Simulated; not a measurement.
# AlC (quartet): correlated methods under varied settings at distance Al1–C2 = 5.226 Å

What do other methods and options give for AlC (quartet) at this geometry, and how long do they take?

Program: an electronic-structure code, Gaussian basis. Level of theory: the settings change from run to run. These are calculated values, not measurements.

23 further runs of the same task are left out: 16 that didn't finish, 7 set aside as unsound or not needed.

## 1. What is computed

The geometry derives from a PBE0/def2-TZVP stationary point (not a proven minimum). One bond is set to the value named and the two fragments are kept rigid.

2 atoms, charge 0, spin multiplicity 4.

Atoms are counted from 1 here; the program's logs count them from 0.

No contacts short enough for the rule that draws bonds.

## 2. CCSD(T) on ROHF/aug-cc-pVDZ

Input file in.yaml:

```yaml
crystal:
  periodic: [false, false, false]
  atoms:
    - {symbol: Al, position_ang: [0.000000, 0.000000, 0.000000]}
    - {symbol: C, position_ang: [0.000000, 0.000000, 5.226000]}
basis:
  gaussian: {orbitals: aug-cc-pVDZ, point_charges: [{charge: -1.00, position_ang: [3.588, -0.533, 0.842]}]}
magnetization: {spin_polarized: false, initial_magnetization: 3}
correlation: {method: ccsd_t, electrons: valence, diis_vectors: 1}
```

Command:

```console
$ dft run in.yaml --threads 1 --pin off --events-out ev --progress --plain --max-ram 2393MiB
```

Log (excerpt; [...] marks lines left out):

```text
Functional definition: HF
  name "HF"
  cite "Fock, Z. Phys. 61, 126 (1930) doi:10.1007/BF01340294"
  parent pbe
[...]
513 factors; integrals over basis functions are off by at most 2.2e-4 eV
[...]
mean field -7607.56179268 eV, -279.5727392906 hartree, gradient 4.0e-8 eV, S^2 3.750000; 29 other end points of the search recorded, 0 dependent functions left out
[...]
determinant -7607.56179268 eV, -279.5727392906 hartree, with singles and doubles -7611.12562686 eV, -279.7037077809 hartree
determinant -7607.54696238 eV, -279.5721942871 hartree, with singles and doubles -7611.10114807 eV, -279.7028082018 hartree
determinant -7607.51591044 eV, -279.5710531492 hartree, with singles and doubles -7611.07269750 eV, -279.7017626626 hartree
determinant -7607.51551982 eV, -279.5710387940 hartree, with singles and doubles -7611.07714135 eV, -279.7019259712 hartree
determinant -7607.50950768 eV, -279.5708178522 hartree, with singles and doubles -7611.06609896 eV, -279.7015201708 hartree
determinant -7607.49606221 eV, -279.5703237402 hartree, with singles and doubles -7611.05701565 eV, -279.7011863653 hartree
determinant -7607.12985309 eV, -279.5568658034 hartree, with singles and doubles -7610.71403653 eV, -279.6885821154 hartree
determinant -7607.08964348 eV, -279.5553881274 hartree, with singles and doubles -7610.67302912 eV, -279.6870751208 hartree
[...]
determinant -7607.56179268 eV, -279.5727392906 hartree, with singles and doubles -7611.12661968 eV, -279.7037442662 hartree
determinant -7607.54696238 eV, -279.5721942871 hartree, with singles and doubles -7611.09834243 eV, -279.7027050967 hartree
determinant -7607.51591044 eV, -279.5710531492 hartree, with singles and doubles -7611.06918837 eV, -279.7016337047 hartree
determinant -7607.51551982 eV, -279.5710387940 hartree, with singles and doubles -7611.07342073 eV, -279.7017892409 hartree
determinant -7607.50950768 eV, -279.5708178522 hartree, with singles and doubles -7611.06308836 eV, -279.7014095336 hartree
determinant -7607.49606221 eV, -279.5703237402 hartree, with singles and doubles -7611.05439977 eV, -279.7010902334 hartree
determinant -7607.12985309 eV, -279.5568658034 hartree, with singles and doubles -7610.71033126 eV, -279.6884459490 hartree
determinant -7607.08964348 eV, -279.5553881274 hartree, with singles and doubles -7610.67111101 eV, -279.6870046313 hartree
determinant -7607.08893221 eV, -279.5553619887 hartree, with singles and doubles -7610.67057145 eV, -279.6869848029 hartree
[...]
6 core orbitals not correlated: weight in the atoms' cores, before any rotation towards them, 1.000 or more for the frozen orbitals, at most 0.000 for the correlated occupied ones
reference -7607.56179268 eV, -279.5727392906 hartree; 5, 2 occupied and 39, 42 virtual orbitals, 513 factors
second order -2.37897026 eV of doubles, -0.13071839 eV of singles
cycle   1  -3.56482719 eV  change   -2.0e-7 eV  update   8.9e-6
[...]
cycle  11  -3.56482786 eV  change    2.3e-8 eV  update   7.9e-6
perturbative correction -0.06514227 eV, -0.0023939343 hartree
Total energy: -7611.19176282 eV, -279.7061382324 hartree
```

Run time: 38 s. Hardware: 1 thread of Arm Neoverse N1, shared host.

From the report: correlation -3.6300 eV; T1 0.036; largest double amplitude 0.08.

## 3. CASSCF(7,7)/cc-pVDZ

Input file in.yaml:

```yaml
crystal:
  periodic: [false, false, false]
  atoms:
    - {symbol: Al, position_ang: [0.000000, 0.000000, 0.000000]}
    - {symbol: C, position_ang: [0.000000, 0.000000, 5.226000]}
basis:
  gaussian: {orbitals: cc-pVDZ}
magnetization: {spin_polarized: false, initial_magnetization: 3}
correlation: {active_space: {window: {electrons: 7, orbitals: 7}}}
```

Same command.

Log (excerpt; [...] marks lines left out):

```text
Functional definition: HF
  name "HF"
  cite "Fock, Z. Phys. 61, 126 (1930) doi:10.1007/BF01340294"
  parent pbe
[...]
315 factors; integrals over basis functions are off by at most 4.5e-4 eV
[...]
mean field -7607.03251125 eV, -279.5532885567 hartree, gradient 2.2e-6 eV, S^2 3.750000; 22 other end points of the search recorded, 0 dependent functions left out
reference -7607.03251125 eV, -279.5532885567 hartree; 11, 8 occupied and 21, 24 virtual orbitals, 315 factors
state -7607.89258406 eV, -279.5848956493 hartree
Total energy: -7607.89258406 eV, -279.5848956493 hartree
```

It took 48 s on 1 thread of Arm Neoverse N1, shared host.

From the report: 441 determinants; active occupations 1.96, 1.95, 1.00, 1.00, 1.00, 0.05, 0.04.

## 4. HF/cc-pVDZ

Edit in.yaml of step 3 so:

```diff
@@ -8,2 +8,4 @@
 magnetization: {spin_polarized: false, initial_magnetization: 3}
-correlation: {active_space: {window: {electrons: 7, orbitals: 7}}}
+hamiltonian: {xc: hf}
+accuracy: high
+output: {forces: true, orbitals: {seedname: orbitals}}
```

Launched as before.

Log (excerpt; [...] marks lines left out):

```text
Functional definition: HF
  name "HF"
  cite "Fock, Z. Phys. 61, 126 (1930) doi:10.1007/BF01340294"
  parent pbe
[...]
556 factors; integrals over basis functions are off by at most 3.1e-9 eV
[...]
mean field -7607.03255436 eV, -279.5532901409 hartree, gradient 1.6e-8 eV, S^2 3.750000; 8 other end points of the search recorded, 0 dependent functions left out
[...]
reference -7607.03255436 eV, -279.5532901409 hartree; 11, 8 occupied and 21, 24 virtual orbitals, 556 factors
Total energy: -7607.03255436 eV, -279.5532901409 hartree
Atom 0 at     0.000000     0.000000     0.000000 Å, force    -0.000000    -0.000000     0.023436 eV/Å
Atom 1 at     0.000000     0.000000     5.226000 Å, force    -0.000000     0.000000    -0.023436 eV/Å
Dipole moment:     0.000000    -0.000000    -0.037019 e Å
```

Wall time 1.5 s (1 thread of Arm Neoverse N1, shared host).

## 5. BCCD(T) on UHF/cc-pVDZ

Input file in.yaml:

```yaml
crystal:
  periodic: [false, false, false]
  atoms:
    - {symbol: Al, position_ang: [0.000000, 0.000000, 0.000000]}
    - {symbol: C, position_ang: [0.000000, 0.000000, 5.226000]}
basis:
  gaussian: {orbitals: cc-pVDZ}
magnetization: {spin_polarized: true, initial_magnetization: 3}
correlation: {method: bccd_t, electrons: outside_noble_gas}
output: {forces: true}
```

The command is unchanged.

Log (excerpt; [...] marks lines left out):

```text
Functional definition: HF
  name "HF"
  cite "Fock, Z. Phys. 61, 126 (1930) doi:10.1007/BF01340294"
  parent pbe
[...]
315 factors; integrals over basis functions are off by at most 4.5e-4 eV
[...]
mean field -7607.23551866 eV, -279.5607489412 hartree, gradient 2.2e-6 eV, S^2 3.770732; 41 other end points of the search recorded, 0 dependent functions left out
determinant -7607.23551866 eV, -279.5607489412 hartree, with singles and doubles -7610.50412652 eV, -279.6808680645 hartree
determinant -7607.22449539 eV, -279.5603438438 hartree, with singles and doubles -7610.49205014 eV, -279.6804242659 hartree
determinant -7607.22072611 eV, -279.5602053253 hartree, with singles and doubles -7610.48796051 eV, -279.6802739748 hartree
determinant -7607.21078623 eV, -279.5598400413 hartree, with singles and doubles -7610.47829271 eV, -279.6799186897 hartree
[...]
determinant -7607.20359962 eV, -279.5595759384 hartree, with singles and doubles -7610.47294416 eV, -279.6797221340 hartree
6 core orbitals not correlated: weight in the atoms' cores, before any rotation towards them, 1.000 or more for the frozen orbitals, at most 0.000 for the correlated occupied ones
reference -7607.23551866 eV, -279.5607489412 hartree; 5, 2 occupied and 21, 24 virtual orbitals, 315 factors
second order -2.24543875 eV of doubles, -0.00000000 eV of singles
cycle   1  -3.26681725 eV  change    1.3e-3 eV  update   1.4e-3
[...]
cycle  25  -3.26530156 eV  change    2.3e-9 eV  update   5.4e-9
perturbative correction -0.04651905 eV, -0.0017095437 hartree
[...]
Total energy: -7610.54733928 eV, -279.6824561041 hartree
Atom 0 at     0.000000     0.000000     0.000000 Å, force    -0.000000     0.000000     0.030943 eV/Å
Atom 1 at     0.000000     0.000000     5.226000 Å, force     0.000000     0.000000    -0.030943 eV/Å
Dipole moment:     0.000000    -0.000000    -0.040469 e Å
```

Wall time 14 s (1 thread of Arm Neoverse N1, shared host).

From the report: ⟨S²⟩ of the determinant 3.771 (pure quartet: 3.75); correlation -3.3118 eV; largest double amplitude 0.11.

## 6. CCSD on UHF/6-31++G**

Input file in.yaml:

```yaml
crystal:
  periodic: [false, false, false]
  atoms:
    - {symbol: Al, position_ang: [0.000000, 0.000000, 0.000000]}
    - {symbol: C, position_ang: [0.000000, 0.000000, 5.226000]}
basis:
  gaussian: {orbitals: "6-31++G**", fitting: {mean_field: def2-universal-jkfit}}
magnetization: {spin_polarized: true, initial_magnetization: 3}
correlation: {method: ccsd, electrons: outside_noble_gas}
```

The command is unchanged.

Log (excerpt; [...] marks lines left out):

```text
Functional definition: HF
  name "HF"
  cite "Fock, Z. Phys. 61, 126 (1930) doi:10.1007/BF01340294"
  parent pbe
[...]
203 factors; integrals over basis functions are off by at most 1.2e-1 eV
[...]
mean field -7606.72073521 eV, -279.5418309984 hartree, gradient 1.7e-6 eV, S^2 3.764144; 31 other end points of the search recorded, 0 dependent functions left out
determinant -7606.72073521 eV, -279.5418309984 hartree, with singles and doubles -7609.89762501 eV, -279.6585795453 hartree
determinant -7606.70510658 eV, -279.5412566569 hartree, with singles and doubles -7609.87528659 eV, -279.6577586236 hartree
determinant -7606.70508350 eV, -279.5412558087 hartree, with singles and doubles -7609.87526305 eV, -279.6577577585 hartree
determinant -7606.70111996 eV, -279.5411101513 hartree, with singles and doubles -7609.87081285 eV, -279.6575942166 hartree
[...]
determinant -7606.70508350 eV, -279.5412558087 hartree, with singles and doubles -7609.87504921 eV, -279.6577498999 hartree
determinant -7606.70111996 eV, -279.5411101513 hartree, with singles and doubles -7609.87142595 eV, -279.6576167477 hartree
determinant -7606.70109521 eV, -279.5411092418 hartree, with singles and doubles -7609.87108204 eV, -279.6576041092 hartree
determinant -7606.69189328 eV, -279.5407710772 hartree, with singles and doubles -7609.86189904 eV, -279.6572666400 hartree
determinant -7606.68744177 eV, -279.5406074871 hartree, with singles and doubles -7609.86231349 eV, -279.6572818708 hartree
6 core orbitals not correlated: weight in the atoms' cores, before any rotation towards them, 1.000 or more for the frozen orbitals, at most 0.000 for the correlated occupied ones
reference -7606.72073521 eV, -279.5418309984 hartree; 5, 2 occupied and 31, 34 virtual orbitals, 203 factors
second order -2.25795882 eV of doubles, -0.00000000 eV of singles
cycle   1  -3.17627905 eV  change   -1.4e-6 eV  update   6.5e-6
Total energy: -7609.89701426 eV, -279.6585571007 hartree
```

Run time: 13 s. Hardware: 1 thread of Arm Neoverse N1, shared host.

From the report: ⟨S²⟩ of the determinant 3.764 (pure quartet: 3.75); correlation -3.1763 eV; T1 0.013; largest double amplitude 0.08.

## 7. All runs side by side

Where basis and cores are those of an earlier FCI/cc-pVDZ run (-7610.5736 eV), and the state is the same kind, the miss against it is given.

```csv
level,correlated,functions,energy (eV),from FCI (meV),time
CCSD(T) on ROHF/aug-cc-pVDZ (beside a point charge),valence,50,-7611.1918,,38 s
"CASSCF(7,7)/cc-pVDZ",,32,-7607.8926,2681.0,48 s
HF/cc-pVDZ,,32,-7607.0326,3541.0,1.5 s
BCCD(T) on UHF/cc-pVDZ,outside noble gas,32,-7610.5473,26.2,14 s
CCSD on UHF/6-31++G**,outside noble gas,42,-7609.8970,,13 s
```

## 8. Results

| quantity | value |
| --- | --- |
| runs | 5 |
| quickest | HF/cc-pVDZ, 1.5 s |
| slowest | CASSCF(7,7)/cc-pVDZ, 48 s |

In words: Total energies in different bases, with other cores or another treatment of relativity can't be set against each other. CASSCF(7,7)/cc-pVDZ took 31 times as long as HF/cc-pVDZ; the jobs differ in more than the method. Hartree-Fock, CASSCF and CASCI lack dynamic correlation by design.
